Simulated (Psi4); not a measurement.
# TPSSh/def2-TZVPPD run of HBS (SMILES B=S)

What is the vertical singlet–triplet gap of HBS at TPSSh/def2-TZVPPD? 

Program for the calculation: Psi4 1.11.

**Experimental background.**

From NIST CCCBDB, for the gas: dipole moment 1.3 D.

The runs below are set against these values where they give the same quantity.

## 1. The structure to begin with

The species is HBS (3 atoms), meant as a singlet with charge 0. As SMILES, `B=S`. The shape is that of a PBE0-D4/def2-TZVP optimisation.

Bond lengths: B1–S2 1.598 Å, B1–H3 1.175 Å. Angles: S2–B1–H3 180.0°.

## 2. The energy at TPSSh/def2-TZVPPD

File job.json:

```json
{
  "schema_name": "qcschema_input",
  "schema_version": 1,
  "molecule": {
    "schema_name": "qcschema_molecule",
    "schema_version": 2,
    "symbols": ["B", "S", "H"],
    "geometry": [-0.07305681, -0.02751441, 0.2546406, 0.75432198, 0.27899917, -2.63293651, -0.68126517, -0.25148475, 2.37827702],
    "molecular_charge": 0,
    "molecular_multiplicity": 1,
    "fix_symmetry": "c1",
    "fix_com": true,
    "fix_orientation": true
  },
  "driver": "energy",
  "model": {
    "method": "tpssh",
    "basis": "def2-TZVPPD"
  },
  "keywords": {
    "reference": "rks",
    "puream": true,
    "e_convergence": 1e-09,
    "d_convergence": 1e-08,
    "scf_type": "pk",
    "dft_radial_points": 99,
    "dft_spherical_points": 590,
    "scf_properties": ["DIPOLE", "MULLIKEN_CHARGES", "LOWDIN_CHARGES"]
  }
}
```

The run is started by

```sh
$ psi4 --qcschema job.json -n 1 --memory 2200MB
```

stdout:

```text
[...]
  Running in c1 symmetry.
[...]
  Nuclear repulsion =   31.801084817391231
[...]
  Multiplicity = 1
[...]
  Nalpha       = 11
  Nbeta        = 11
[...]
    Number of basis functions: 105
[...]
   @RKS iter   1:  -423.57238147881702   -3.06105e-01   4.98262e-03 ADIIS/DIIS
[...]
   @RKS iter  10:  -423.69340021355885   -2.33058e-12   3.03835e-09 DIIS
[...]
    Orbital Energies [Eh]
    ---------------------
    Doubly Occupied:
       1A    -88.712300     2A     -7.861690     3A     -6.751875
       4A     -5.807880     5A     -5.807629     6A     -5.807629
       7A     -0.710059     8A     -0.471371     9A     -0.368897
      10A     -0.290537    11A     -0.290537
[...]
  @RKS Final Energy:  -423.69340021355885
   => Energetics <=
    Nuclear Repulsion Energy =             31.8010848173912315
    One-Electron Energy =                -646.6923500972554848
    Two-Electron Energy =                 218.3910388080884104
    DFT Exchange-Correlation Energy =     -27.1931737417830277
    Empirical Dispersion Energy =           0.0000000000000000
    VV10 Nonlocal Energy =                  0.0000000000000000
    Total Energy =                       -423.6934002135588457
[...]
 Multipole Moments:
 ------------------------------------------------------------------------------------
     Multipole            Electronic (a.u.)      Nuclear  (a.u.)        Total (a.u.)
 ------------------------------------------------------------------------------------
 L = 1.  Multiply by 2.5417464519 to convert [e a0] to [Debye]
 Dipole X            :        -11.1742007           11.0226025           -0.1515982
 Dipole Y            :         -4.1310628            4.0749299           -0.0561329
 Dipole Z            :         39.0046073          -38.4755041            0.5291031
 Magnitude           :                                                    0.5532477
[...]
  Mulliken Charges: (a.u.)
   Center  Symbol    Alpha    Beta     Spin     Total
       1     B     2.39319  2.39319  0.00000  0.21361
       2     S     8.14300  8.14300  0.00000 -0.28601
       3     H     0.46380  0.46380  0.00000  0.07240
   Total alpha = 11.00000, Total beta = 11.00000, Total charge =  0.00000
  Lowdin Charges: (a.u.)
   Center  Symbol    Alpha    Beta     Spin     Total
       1     B     2.76866  2.76866  0.00000 -0.53733
       2     S     7.67676  7.67676  0.00000  0.64648
       3     H     0.55457  0.55457  0.00000 -0.10915
[...]
```

The result, in JSON:

```text
{
 "driver": "energy",
 "model": {
  "method": "tpssh",
  "basis": "def2-TZVPPD"
 },
 "success": true,
 "return_result": -423.69340021355885,
 "properties": {
  "calcinfo_nbasis": 105,
  "calcinfo_nmo": 105,
  "calcinfo_nalpha": 11,
  "calcinfo_nbeta": 11,
  "calcinfo_natom": 3,
  "nuclear_repulsion_energy": 31.80108481739123,
  "return_energy": -423.69340021355885,
  "scf_one_electron_energy": -646.6923500972555,
  "scf_two_electron_energy": 218.3910388080884,
  "scf_xc_energy": -27.193173741783028,
  "scf_dipole_moment": [-0.1515982385158683, -0.056132884461342236, 0.529103127138761],
  "scf_total_energy": -423.69340021355885,
  "scf_iterations": 10
 }
}
```

It took 53 s on 1 thread of Intel Xeon at 2.50GHz (Skylake/Cascade Lake), shared host; peak memory 1 GiB.

## 3. The triplet: energy and forces at UTPSSh/def2-TZVPPD

File calc.in:

```
memory 2200 MB

molecule molecule1 {
  0 3
  B     -0.038660    -0.014560     0.134750
  S      0.399170     0.147640    -1.393290
  H     -0.360510    -0.133080     1.258530
  symmetry c1
  no_reorient
  no_com
}

set globals {
  reference uks
  puream true
  e_convergence 1e-09
  d_convergence 1e-08
  scf_type pk
  dft_radial_points 99
  dft_spherical_points 590
  maxiter 100
}

e, wfn = gradient("tpssh/def2-TZVPPD", return_wfn=True)
oeprop(wfn, "QUADRUPOLE", "DIPOLE", "MAYER_INDICES")
```

The run is started by

```sh
$ psi4 -i calc.in -o calc.out -n 1
```

calc.out, cut to the lines that bear on the results:

```text
[...]
  Running in c1 symmetry.
[...]
  Nuclear repulsion =   31.801084826958359
[...]
  Multiplicity = 3
[...]
  Nalpha       = 12
  Nbeta        = 10
[...]
    Number of basis functions: 105
[...]
   @UKS iter   1:  -423.37605010953826   -1.09771e-01   4.85058e-03 DIIS/ADIIS
[...]
   @UKS iter  15:  -423.52927207419873   -1.70530e-12   1.84262e-09 DIIS
[...]
   @S^2 Observed:                2.011875600E+00
[...]
  @UKS Final Energy:  -423.52927207419873
   => Energetics <=
    Nuclear Repulsion Energy =             31.8010848269583590
    One-Electron Energy =                -645.8886910686342162
    Two-Electron Energy =                 217.7791909282407801
    DFT Exchange-Correlation Energy =     -27.2208567607636560
    Empirical Dispersion Energy =           0.0000000000000000
    VV10 Nonlocal Energy =                  0.0000000000000000
    Total Energy =                       -423.5292720741987296
[...]
  -Total Gradient:
     Atom            X                  Y                   Z
    ------   -----------------  -----------------  -----------------
       1        0.034092939164     0.012691475864    -0.119002113840
       2       -0.033326091742    -0.012372805018     0.116315640336
       3       -0.000768508515    -0.000319293435     0.002692278780
[...]
 Multipole Moments:
 ------------------------------------------------------------------------------------
     Multipole            Electronic (a.u.)      Nuclear  (a.u.)        Total (a.u.)
 ------------------------------------------------------------------------------------
 L = 1.  Multiply by 2.5417464519 to convert [e a0] to [Debye]
 Dipole X            :        -10.9814722           11.0226024            0.0411302
 Dipole Y            :         -4.0593446            4.0749298            0.0155852
 Dipole Z            :         38.3319500          -38.4755042           -0.1435543
 Magnitude           :                                                    0.1501413
 L = 2.  Multiply by 1.3450342976 to convert [e a0^2] to [Debye ang]
 Quadrupole XX       :        -24.0495383            9.5948350          -14.4547032
 Quadrupole XY       :         -3.5515486            3.5486616           -0.0028869
[...]
```

Run time: 2.1 min. Hardware: 1 thread of Intel Xeon at 2.50GHz (Skylake/Cascade Lake), shared host; peak memory 1 GiB.

## 4. Summary of results

At TPSSh/def2-TZVPPD:

| quantity | value |
| --- | --- |
| singlet: total energy | -423.69340 Eh |
| singlet: dipole moment | 1.41 D |
| singlet: HOMO energy | -7.91 eV |
| singlet: LUMO energy | -1.63 eV |
| singlet: HOMO–LUMO gap | 6.28 eV |
| triplet: total energy | -423.52927 Eh |
| triplet: dipole moment | 0.38 D |
| triplet: HOMO energy (highest over α and β) | -3.65 eV |
| triplet: ⟨S²⟩ | 2.012 |
| triplet: largest force on an atom | 6.399 eV/Å |
| vertical energy of the triplet above the singlet | 4.466 eV |

In words: At this shape the triplet lies 4.47 eV (431 kJ/mol) above the singlet. At TPSSh/def2-TZVPPD: The measured dipole moment is 1.30 D (NIST CCCBDB); the computed value is 0.11 D (8 %) too high.
